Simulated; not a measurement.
# CHSi (quartet): one geometry, many settings at distance Si1–H3 = 1.855 Å

What do other methods and options give for CHSi (quartet) at this geometry, and how long do they take?

Program: an electronic-structure code, Gaussian basis. Level of theory: the settings change from run to run. These are calculated values, not measurements.

14 further runs of the same task are left out: 2 for a mislabelled method, 7 that didn't finish, 5 set aside as unsound or not needed.

## Step 1: The geometry

The geometry derives from a PBE0/def2-TZVP stationary point (not a proven minimum). One bond is set to the value named and the two fragments are kept rigid.

3 atoms, charge 0, spin multiplicity 4.

Atoms are counted from 1 here; the program's logs count them from 0.

Bond lengths: Si1–C2 1.840 Å.

## Step 2: HF/6-31G

The input, in.yaml:

```yaml
crystal:
  periodic: [false, false, false]
  atoms:
    - {symbol: Si, position_ang: [0.000000, -0.090938, 0.525472]}
    - {symbol: C, position_ang: [0.000000, 0.068515, -1.307513]}
    - {symbol: H, position_ang: [0.000000, 1.717480, 0.938569]}
basis:
  gaussian: {orbitals: 6-31G}
magnetization: {spin_polarized: true, initial_magnetization: 3}
hamiltonian: {xc: hf}
scf: {lower_state_search: off}
output: {orbitals: {seedname: orbitals}}
```

Started as:

```
dft run in.yaml --threads 1 --pin off --events-out ev --progress --plain --max-ram 2393MiB
```

What it wrote:

```text
Functional definition: HF
  name "HF"
  cite "Fock, Z. Phys. 61, 126 (1930) doi:10.1007/BF01340294"
  parent pbe
  exchange = exact_x
  correlation = 0
these checks for a lower state are left out or cut short: stability, starts, cluster_reference, orbital_swaps, neighbouring_geometries, increment
299 factors; integrals over basis functions are off by at most 1.9e-4 eV
mean field evaluation 1: about -8899.8204 eV, gradient 7.3e0 eV
mean field evaluation 2: about -8899.8234 eV, gradient 7.3e0 eV
mean field evaluation 4: about -8900.8753 eV, gradient 2.4e0 eV
mean field evaluation 8: about -8901.3233 eV, gradient 1.7e-1 eV
mean field -8901.32433584 eV, -327.1176358078 hartree, gradient 6.1e-6 eV, S^2 3.807287; 0 other end points of the search recorded, 0 dependent functions left out
reference -8901.32433584 eV, -327.1176358078 hartree; 12, 9 occupied and 12, 15 virtual orbitals, 299 factors
Total energy: -8901.32433584 eV, -327.1176358078 hartree
Checks for a lower state left out: stability, starts, cluster_reference, orbital_swaps, neighbouring_geometries, increment
```

Run time: 0.12 s. Hardware: 1 thread of AMD EPYC 9R14, shared host.

From the report: ⟨S²⟩ of the determinant 3.807 (pure quartet: 3.75).

## Step 3: CASCI(3,5)/6-31G

The input, in.yaml:

```yaml
crystal:
  periodic: [false, false, false]
  atoms:
    - {symbol: Si, position_ang: [0.000000, -0.090938, 0.525472]}
    - {symbol: C, position_ang: [0.000000, 0.068515, -1.307513]}
    - {symbol: H, position_ang: [0.000000, 1.717480, 0.938569]}
basis:
  gaussian: {orbitals: 6-31G}
magnetization: {spin_polarized: false, initial_magnetization: 3}
correlation: {active_space: {window: {electrons: 3, orbitals: 5}, fixed_orbitals: true, states: [{multiplicity: 4, weights: [0.5, 0.5, 0.5]}], root: 0}}
```

Launched as before.

What it wrote:

```text
Functional definition: HF
  name "HF"
  cite "Fock, Z. Phys. 61, 126 (1930) doi:10.1007/BF01340294"
  parent pbe
  exchange = exact_x
  correlation = 0
522 factors; integrals over basis functions are off by at most 7.9e-8 eV
mean field evaluation 1: about -8899.5386 eV, gradient 7.4e0 eV
mean field evaluation 2: about -8899.5410 eV, gradient 7.4e0 eV
mean field evaluation 4: about -8900.6068 eV, gradient 2.8e0 eV
mean field evaluation 8: about -8901.2106 eV, gradient 5.0e-1 eV
mean field evaluation 16: about -8901.2136 eV, gradient 2.0e-6 eV
mean field evaluation 32: about -8900.6814 eV, gradient 7.5e0 eV
mean field evaluation 64: about -8898.9460 eV, gradient 1.3e-3 eV
mean field -8901.21363629 eV, -327.1135676743 hartree, gradient 2.0e-6 eV, S^2 3.750000; 8 other end points of the search recorded, 0 dependent functions left out
reference -8901.21363629 eV, -327.1135676743 hartree; 12, 9 occupied and 12, 15 virtual orbitals, 522 factors
state -8901.22113862 eV, -327.1138433800 hartree
state -8895.84305049 eV, -326.9162022863 hartree
state -8894.74818196 eV, -326.8759666101 hartree
Total energy: -8901.22113862 eV, -327.1138433800 hartree
```

Wall time 0.33 s (1 thread of AMD EPYC 9R14, shared host).

From the report: 6 determinants; active occupations (of the averaged states) 1.00, 0.67, 0.66, 0.66, 0.00.

## Step 4: CCSDT(Q)/B on UHF/6-31G

The input, in.yaml:

```yaml
crystal:
  periodic: [false, false, false]
  atoms:
    - {symbol: Si, position_ang: [0.000000, -0.090938, 0.525472]}
    - {symbol: C, position_ang: [0.000000, 0.068515, -1.307513]}
    - {symbol: H, position_ang: [0.000000, 1.717480, 0.938569]}
basis:
  gaussian: {orbitals: 6-31G}
magnetization: {spin_polarized: true, initial_magnetization: 3}
correlation: {method: ccsdt_q_b, electrons: outside_noble_gas}
```

Launched as before.

What it wrote:

```text
Functional definition: HF
  name "HF"
  cite "Fock, Z. Phys. 61, 126 (1930) doi:10.1007/BF01340294"
  parent pbe
  exchange = exact_x
  correlation = 0
522 factors; integrals over basis functions are off by at most 7.9e-8 eV
mean field evaluation 1: about -8899.8202 eV, gradient 7.3e0 eV
mean field evaluation 2: about -8899.8235 eV, gradient 7.3e0 eV
mean field evaluation 4: about -8900.8754 eV, gradient 2.4e0 eV
mean field evaluation 8: about -8901.3233 eV, gradient 1.7e-1 eV
mean field evaluation 16: about -8900.8715 eV, gradient 2.4e0 eV
mean field evaluation 32: about -8901.3244 eV, gradient 2.9e-5 eV
mean field evaluation 64: about -8901.3228 eV, gradient 6.8e-2 eV
mean field evaluation 96: about -8898.9495 eV, gradient 2.6e0 eV
mean field evaluation 128: about -8898.5275 eV, gradient 7.7e-2 eV
mean field evaluation 160: about -8895.0521 eV, gradient 7.6e0 eV
mean field evaluation 192: about -8896.5331 eV, gradient 7.2e0 eV
mean field evaluation 224: about -8901.3231 eV, gradient 1.2e-1 eV
mean field evaluation 256: about -8898.8472 eV, gradient 2.5e0 eV
mean field evaluation 288: about -8897.5026 eV, gradient 4.6e0 eV
mean field evaluation 320: about -8899.2619 eV, gradient 1.2e0 eV
mean field -8901.32442951 eV, -327.1176392501 hartree, gradient 6.7e-6 eV, S^2 3.807294; 8 other end points of the search recorded, 0 dependent functions left out
determinant -8901.32442951 eV, -327.1176392501 hartree, with singles and doubles -8904.20097535 eV, -327.2233503599 hartree
determinant -8900.21219354 eV, -327.0767653322 hartree, with singles and doubles -8903.02574284 eV, -327.1801613618 hartree
determinant -8899.54710268 eV, -327.0523236936 hartree, with singles and doubles -8902.32550935 eV, -327.1544282556 hartree
determinant -8899.22410844 eV, -327.0404538743 hartree, with singles and doubles -8902.31093770 eV, -327.1538927575 hartree
determinant -8898.52797369 eV, -327.0148713941 hartree, with singles and doubles -8901.80052834 eV, -327.1351355593 hartree
6 core orbitals not correlated: weight in the atoms' cores, before any rotation towards them, 1.000 or more for the frozen orbitals, at most 0.000 for the correlated occupied ones
reference -8901.32442951 eV, -327.1176392501 hartree; 6, 3 occupied and 12, 15 virtual orbitals, 522 factors
second order -1.99056994 eV of doubles, -0.00000000 eV of singles
cycle   1  -2.44541498 eV  change   -4.5e-1 eV  update   8.5e-2
cycle   2  -2.80388375 eV  change   -3.6e-1 eV  update   4.8e-2
cycle   3  -2.90647031 eV  change   -1.0e-1 eV  update   2.9e-2
cycle   4  -2.95834593 eV  change   -5.2e-2 eV  update   1.9e-2
cycle   5  -2.98205378 eV  change   -2.4e-2 eV  update   1.1e-2
cycle   6  -2.99460564 eV  change   -1.3e-2 eV  update   6.6e-3
cycle   7  -2.99938431 eV  change   -4.8e-3 eV  update   3.7e-3
cycle   8  -3.00219750 eV  change   -2.8e-3 eV  update   1.9e-3
cycle   9  -3.00332050 eV  change   -1.1e-3 eV  update   1.2e-3
cycle  10  -3.00269130 eV  change    6.3e-4 eV  update   7.5e-4
cycle  11  -3.00277509 eV  change   -8.4e-5 eV  update   4.5e-4
cycle  12  -3.00280276 eV  change   -2.8e-5 eV  update   1.9e-4
cycle  13  -3.00287207 eV  change   -6.9e-5 eV  update   1.0e-4
cycle  14  -3.00276954 eV  change    1.0e-4 eV  update   5.5e-5
cycle  15  -3.00272154 eV  change    4.8e-5 eV  update   2.7e-5
cycle  16  -3.00272422 eV  change   -2.7e-6 eV  update   1.6e-5
cycle  17  -3.00274219 eV  change   -1.8e-5 eV  update   9.8e-6
cycle  18  -3.00275011 eV  change   -7.9e-6 eV  update   4.8e-6
cycle  19  -3.00274815 eV  change    2.0e-6 eV  update   2.6e-6
cycle  20  -3.00274529 eV  change    2.9e-6 eV  update   1.4e-6
cycle  21  -3.00274438 eV  change    9.0e-7 eV  update   8.5e-7
cycle  22  -3.00274359 eV  change    7.9e-7 eV  update   5.3e-7
cycle  23  -3.00274335 eV  change    2.4e-7 eV  update   2.8e-7
perturbative correction -0.00812932 eV, -0.0002987470 hartree
Total energy: -8904.33530218 eV, -327.2282867799 hartree
```

Run time: 2.6 s. Hardware: 1 thread of AMD EPYC 9R14, shared host.

From the report: ⟨S²⟩ of the determinant 3.807 (pure quartet: 3.75); correlation -3.0109 eV; T1 0.053; largest double amplitude 0.11.

## Step 5: CASCI(3,5)/6-31G

in.yaml, as its differences from that of step 4:

```diff
@@ -8,3 +8,5 @@
   gaussian: {orbitals: 6-31G}
-magnetization: {spin_polarized: true, initial_magnetization: 3}
-correlation: {method: ccsdt_q_b, electrons: outside_noble_gas}
+magnetization: {spin_polarized: false, initial_magnetization: 3}
+correlation: {active_space: {window: {electrons: 3, orbitals: 5}, fixed_orbitals: true}}
+scf: {lower_state_search: full}
+output: {forces: true}
```

Same command.

What it wrote:

```text
Functional definition: HF
  name "HF"
  cite "Fock, Z. Phys. 61, 126 (1930) doi:10.1007/BF01340294"
  parent pbe
  exchange = exact_x
  correlation = 0
299 factors; integrals over basis functions are off by at most 1.9e-4 eV
mean field evaluation 1: about -8899.5387 eV, gradient 7.4e0 eV
mean field evaluation 2: about -8899.5409 eV, gradient 7.4e0 eV
mean field evaluation 4: about -8900.6066 eV, gradient 2.8e0 eV
mean field evaluation 8: about -8901.2105 eV, gradient 5.0e-1 eV
mean field evaluation 16: about -8901.2135 eV, gradient 1.9e-6 eV
mean field evaluation 32: about -8901.2083 eV, gradient 7.1e-1 eV
mean field evaluation 64: about -8898.5626 eV, gradient 3.9e0 eV
mean field evaluation 96: about -8878.2192 eV, gradient 3.2e1 eV
mean field evaluation 128: about -8898.6510 eV, gradient 7.2e0 eV
mean field evaluation 160: about -8873.8729 eV, gradient 6.7e1 eV
mean field -8901.21354793 eV, -327.1135644271 hartree, gradient 1.9e-6 eV, S^2 3.750000; 13 other end points of the search recorded, 0 dependent functions left out
reference -8901.21354793 eV, -327.1135644271 hartree; 12, 9 occupied and 12, 15 virtual orbitals, 299 factors
state -8901.22105026 eV, -327.1138401328 hartree
the calculation of the forces begins
Total energy: -8901.22105026 eV, -327.1138401328 hartree
Atom 0 at     0.000000    -0.090938     0.525472 Å, force    -0.000000     2.083765     2.100309 eV/Å
Atom 1 at     0.000000     0.068515    -1.307513 Å, force    -0.000000     0.247938    -1.443665 eV/Å
Atom 2 at     0.000000     1.717480     0.938569 Å, force     0.000000    -2.331703    -0.656644 eV/Å
Dipole moment:     0.000000    -0.121336    -0.016016 e Å
```

Run time: 0.39 s. Hardware: 1 thread of AMD EPYC 9R14, shared host.

From the report: 6 determinants; active occupations 1.00, 1.00, 1.00, 0.00, 0.00.

## Step 6: CCSDT/6-31G

in.yaml, as its differences from that of step 5:

```diff
@@ -9,4 +9,4 @@
 magnetization: {spin_polarized: false, initial_magnetization: 3}
-correlation: {active_space: {window: {electrons: 3, orbitals: 5}, fixed_orbitals: true}}
-scf: {lower_state_search: full}
-output: {forces: true}
+hamiltonian: {xc: {name: r2SCAN}}
+correlation: {method: ccsdt, electrons: valence}
+scf: {lower_state_search: off}
```

Launched as before.

What it wrote:

```text
Functional definition: r2SCAN
  name "r2SCAN"
  cite "Furness, Kaplan, Ning, Perdew & Sun, J. Phys. Chem. Lett. 11, 8208 (2020) doi:10.1021/acs.jpclett.0c02405"
  cite "Furness, Kaplan, Ning, Perdew & Sun, J. Phys. Chem. Lett. 11, 9248 (2020) doi:10.1021/acs.jpclett.0c03077"
  parent r2scan
  parameter k0 = 0.174
  parameter k1 = 0.065
  parameter a1 = 4.9479
  exchange = r2scan_x(k0 = k0, k1 = k1, a1 = a1)
  correlation = r2scan_c
these checks for a lower state are left out or cut short: stability, starts, cluster_reference, orbital_swaps, neighbouring_geometries, increment
522 factors; integrals over basis functions are off by at most 7.9e-8 eV
mean field evaluation 1: about -8918.1481 eV, gradient 2.1e1 eV
mean field evaluation 2: about -8918.1443 eV, gradient 2.1e1 eV
mean field evaluation 4: about -8919.9256 eV, gradient 9.1e0 eV
mean field evaluation 8: about -8920.7423 eV, gradient 1.4e-1 eV
mean field evaluation 16: about -8920.7464 eV, gradient 9.2e-5 eV
mean field -8920.74644424 eV, -327.8313851267 hartree, gradient 1.6e-6 eV, S^2 3.750000; 0 other end points of the search recorded, 0 dependent functions left out
6 core orbitals not correlated: weight in the atoms' cores, before any rotation towards them, 1.000 or more for the frozen orbitals, at most 0.000 for the correlated occupied ones
reference -8900.54512345 eV, -327.0890002805 hartree; 6, 3 occupied and 12, 15 virtual orbitals, 522 factors
second order -2.70714182 eV of doubles, -0.34291750 eV of singles
cycle   1  -3.28663022 eV  change   -2.3e-1 eV  update   8.7e-2
cycle   2  -3.56947544 eV  change   -2.8e-1 eV  update   4.3e-2
cycle   3  -3.72376582 eV  change   -1.5e-1 eV  update   2.3e-2
cycle   4  -3.72941958 eV  change   -5.7e-3 eV  update   9.1e-3
cycle   5  -3.73372085 eV  change   -4.3e-3 eV  update   5.9e-3
cycle   6  -3.73742020 eV  change   -3.7e-3 eV  update   3.2e-3
cycle   7  -3.73704026 eV  change    3.8e-4 eV  update   1.7e-3
cycle   8  -3.73708906 eV  change   -4.9e-5 eV  update   9.4e-4
cycle   9  -3.73744958 eV  change   -3.6e-4 eV  update   4.5e-4
cycle  10  -3.73736610 eV  change    8.3e-5 eV  update   2.3e-4
cycle  11  -3.73746688 eV  change   -1.0e-4 eV  update   1.3e-4
cycle  12  -3.73747553 eV  change   -8.6e-6 eV  update   7.5e-5
cycle  13  -3.73747584 eV  change   -3.1e-7 eV  update   3.7e-5
cycle  14  -3.73747781 eV  change   -2.0e-6 eV  update   2.2e-5
cycle  15  -3.73747305 eV  change    4.8e-6 eV  update   1.2e-5
cycle  16  -3.73746430 eV  change    8.7e-6 eV  update   6.7e-6
cycle  17  -3.73746336 eV  change    9.4e-7 eV  update   4.1e-6
cycle  18  -3.73746291 eV  change    4.5e-7 eV  update   2.4e-6
cycle  19  -3.73746275 eV  change    1.6e-7 eV  update   1.3e-6
cycle  20  -3.73746323 eV  change   -4.8e-7 eV  update   7.0e-7
Total energy: -8904.28258668 eV, -327.2263495210 hartree
Checks for a lower state left out: stability, starts, cluster_reference, orbital_swaps, neighbouring_geometries, increment
```

It took 1.4 s on 1 thread of AMD EPYC 9R14, shared host.

From the report: correlation -3.7375 eV; T1 0.027; largest double amplitude 0.12. The orbitals are Kohn-Sham ones, so correlation energy and T1 don't compare with those on Hartree-Fock orbitals.

## Step 7: CASSCF(9,7)/6-31G

in.yaml, as its differences from that of step 6:

```diff
@@ -9,4 +9,4 @@
 magnetization: {spin_polarized: false, initial_magnetization: 3}
-hamiltonian: {xc: {name: r2SCAN}}
-correlation: {method: ccsdt, electrons: valence}
+correlation: {active_space: {window: {electrons: 9, orbitals: 7}, states: [{multiplicity: 4, weights: [0.5, 0.5, 1, 0.5]}, {multiplicity: 6, weights: [1]}]}}
 scf: {lower_state_search: off}
+output: {forces: true}
```

Same command.

What it wrote:

```text
Functional definition: HF
  name "HF"
  cite "Fock, Z. Phys. 61, 126 (1930) doi:10.1007/BF01340294"
  parent pbe
  exchange = exact_x
  correlation = 0
these checks for a lower state are left out or cut short: stability, starts, cluster_reference, orbital_swaps, neighbouring_geometries, increment
522 factors; integrals over basis functions are off by at most 7.9e-8 eV
mean field evaluation 1: about -8899.5386 eV, gradient 7.4e0 eV
mean field evaluation 2: about -8899.5410 eV, gradient 7.4e0 eV
mean field evaluation 4: about -8900.6068 eV, gradient 2.8e0 eV
mean field evaluation 8: about -8901.2106 eV, gradient 5.0e-1 eV
mean field evaluation 16: about -8901.2136 eV, gradient 2.0e-6 eV
mean field -8901.21363629 eV, -327.1135676743 hartree, gradient 2.0e-6 eV, S^2 3.750000; 0 other end points of the search recorded, 0 dependent functions left out
reference -8901.21363629 eV, -327.1135676743 hartree; 12, 9 occupied and 12, 15 virtual orbitals, 522 factors
state -8901.67200894 eV, -327.1304125584 hartree
state -8900.77576314 eV, -327.0974761327 hartree
state -8899.42279718 eV, -327.0477555511 hartree
state -8899.31512167 eV, -327.0437985489 hartree
state -8899.50906640 eV, -327.0509258864 hartree
the calculation of the forces begins
Total energy: -8899.94666013 eV, -327.0670071593 hartree
Atom 0 at     0.000000    -0.090938     0.525472 Å, force    -0.000000     2.978330     2.192620 eV/Å
Atom 1 at     0.000000     0.068515    -1.307513 Å, force    -0.000000    -0.268754    -2.024590 eV/Å
Atom 2 at     0.000000     1.717480     0.938569 Å, force     0.000000    -2.709575    -0.168030 eV/Å
Dipole moment:    -0.000000    -0.194128     0.180963 e Å
Checks for a lower state left out: stability, starts, cluster_reference, orbital_swaps, neighbouring_geometries, increment
```

Run time: 0.36 s. Hardware: 1 thread of AMD EPYC 9R14, shared host.

From the report: 245 determinants; active occupations (of the averaged states) 1.99, 1.99, 1.38, 1.10, 1.08, 0.81, 0.65.

## Step 8: All runs side by side

Where basis and cores are those of an earlier FCI/6-31G run (-8904.3373 eV), and the state is the same kind, the miss against it is given.

| level | correlated | functions | energy (eV) | from FCI (meV) | time |
| --- | --- | --- | --- | --- | --- |
| HF/6-31G |  | 24 | -8901.3243 | 3012.9 | 0.12 s |
| CASCI(3,5)/6-31G (lowest root of an average) |  | 24 | -8901.2211 |  | 0.33 s |
| CCSDT(Q)/B on UHF/6-31G | outside noble gas | 24 | -8904.3353 | 2.0 | 2.6 s |
| CASCI(3,5)/6-31G |  | 24 | -8901.2211 | 3116.2 | 0.39 s |
| CCSDT/6-31G (on r2SCAN orbitals) | valence | 24 | -8904.2826 | 54.7 | 1.4 s |
| CASSCF(9,7)/6-31G (mean of several states) |  | 24 | -8899.9467 |  | 0.36 s |

## Step 9: Summary of results

| quantity | value |
| --- | --- |
| runs | 6 |
| quickest | HF/6-31G, 0.12 s |
| slowest | CCSDT(Q)/B on UHF/6-31G, 2.6 s |

**Reading.** Total energies in different bases, with other cores or another treatment of relativity can't be set against each other. CCSDT(Q)/B on UHF/6-31G took 21 times as long as HF/6-31G; the jobs differ in more than the method. Among the correlated runs with a miss given, it spans +2 to +55 meV. Hartree-Fock, CASSCF and CASCI lack dynamic correlation by design. Cores frozen from Kohn-Sham orbitals shift the total energy.
